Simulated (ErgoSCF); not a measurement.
**Two attempts at H2O (water)**

Aim: the energy of H2O (water) at UB3P86/pcseg-0.

The results are computed with ErgoSCF 3.8.

5 further runs of the same task are left out: 3 that didn't finish, 2 set aside as unsound or not needed.

**Measured values to compare with.**

NIST CCCBDB quotes, for the gas: dipole moment 1.85 D.

The results are compared with them further down.

### 1 The structure to begin with

H2O: 3 atoms, total charge 0, spin state singlet. As SMILES, `O`. Geometry: relaxed at PBE0-D4/def2-TZVP.

Bond lengths: O1–H2 0.960 Å, O1–H3 0.960 Å. Angles: H2–O1–H3 105.1°.

### 2 The input as first written

File input.xyz:

```xyz
3
H2O
O     -0.302700     0.200200    -0.140600
H      0.466500     0.548400     0.315300
H     -0.163800    -0.748600    -0.174700
```

The run is started by

```sh
ergo -m input.xyz -e 'set_nthreads(1)' -e 'scf.use_diagonalization = 1' -e 'XC.type = "GC2"' -e 'tmpdir = "."' -e 'scf.max_number_of_iterations = 71' -e 'basis = "pcse-0"' -e 'scf.force_unrestricted = 1' -e 'scf.output_mulliken_pop = 1' -e 'scf.starting_guess_disturbance = 0.1' -e 'charge = 0' -e 'run "B3P86-G"'
```

Log:

```text
INMA ERGO version 3.8
INMA  use_diagonalization := 1
INMA  type := GC2
INMA  max_number_of_iterations := 71
INMA  basis := pcse-0
INMA Basis really set to pcse-0
INMA  force_unrestricted := 1
INMA  output_mulliken_pop := 1
INMA  starting_guess_disturbance := 0.1
INMA  charge := 0
INMA running B3P86-G
ERIN error opening file 'pcse-0'
ERIN error in read_basisset_file for standard basis set.
ERMA error in basisInfo->add_basisfuncs_for_molecule for main basis set, Basis='pcse-0'
```

Standard output:

```text
line 1: RUN failed
line 1: Aborted.
```

Run time: 0.48 s. Hardware: 1 thread of Arm Neoverse N1, shared host; peak memory 0.26 GiB.

### 3 Reading the log

The input was rejected.

The log says `ERMA error in basisInfo->add_basisfuncs_for_molecule for main basis set, Basis='pcse-0'`. The fault: the input names a basis that the program doesn't know. To mend it: basis set pcseg-0 in place of pcse-0.

### 4 The mended input

File geom.xyz:

```xyz
3
H2O
O     -0.302700     0.200200    -0.140600
H      0.466500     0.548400     0.315300
H     -0.163800    -0.748600    -0.174700
```

The basis set pcseg-0 is read from a file made from the Basis Set Exchange's data (not shown).

The run is started by

```sh
ergo -m geom.xyz -e 'set_nthreads(1)' -e 'scf.force_unrestricted = 1' -e 'basis = "pcseg-0"' -e 'scf.max_number_of_iterations = 100' -e 'tmpdir = "."' -e 'XC.type = "GC2"' -e 'charge = 0' -e 'scf.starting_guess_disturbance = 0.1' -e 'scf.use_diagonalization = 1' -e 'scf.output_mulliken_pop = 1' -e 'run "B3P86-G"'
```

Log:

```text
[...]
INDF Weighted mixed functional:
[...]
INSC Energy   1 =        -46.92026756174
[...]
INDE E_LUMO =          0.04993458589
[...]
INSC Energy  12 =        -76.35815385111  ( diff     -0.000000000019966 )
[...]
RESC CONVERGED after  12 iterations.
RESC FINAL ENERGY:        -76.35815385111
RESC FINAL <S2> =          0.00000000000
[...]
INSC SCF: dipole_moment_x [atomic units] =       0.74450225
INSC SCF: dipole_moment_y [atomic units] =      -0.49241990
INSC SCF: dipole_moment_z [atomic units] =       0.34581378
[...]
```

It took 1.2 s on 1 thread of Arm Neoverse N1, shared host; peak memory 0.26 GiB.

### 5 Results

At UB3P86/pcseg-0:

| quantity | value |
| --- | --- |
| total energy | -76.35815 Eh |
| dipole moment | 2.43 D |

**Reading.** The measured dipole moment is 1.85 D (NIST CCCBDB); the computed value is 0.58 D (32 %) too high.
